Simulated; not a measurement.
According to plane-wave PAW HSE06, Sr₃SbN in the anti-perovskite structure (Pm-3m) relaxes to a = 5.179 Å. Sb has 12 nearest neighbours from 3.66 Å (cuboctahedral); N has 6 nearest neighbours from 2.59 Å (octahedral).

It is gapped at this level: 0.97 eV (direct). The valence maximum lies at Γ and the conduction minimum at Γ. Gap from HSE06 with spin–orbit coupling: 0.89 eV (at the special points and the edges found without it).

The bulk modulus is 49.9 GPa. Bader charges are Sr +1.38, Sb -2.07, N -2.06 e.

Measured, for comparison: gap (eV) 1.15 [temperature not stated; phase assumed; as given in arXiv:2404.16494] against 0.97 (0.89 with spin–orbit coupling). The calculation is for a static lattice.

The workflow started from a Materials Project entry (that database holds measured and hypothetical structures alike); the Crystallography Open Database copy checked does not list it. Whether it is the stable phase at ambient conditions was not checked. Symmetry was held in the HSE06 relaxation; its stability against distortions is not shown here. The hybrid was solved on a coarse mesh, the path and, where they were found, the r²SCAN edge points; its band edges are the extreme levels among these. Scalar-relativistic: spin–orbit coupling is off unless named, which matters more the heavier the elements.

Potentials: the later of the program's two PAW sets.
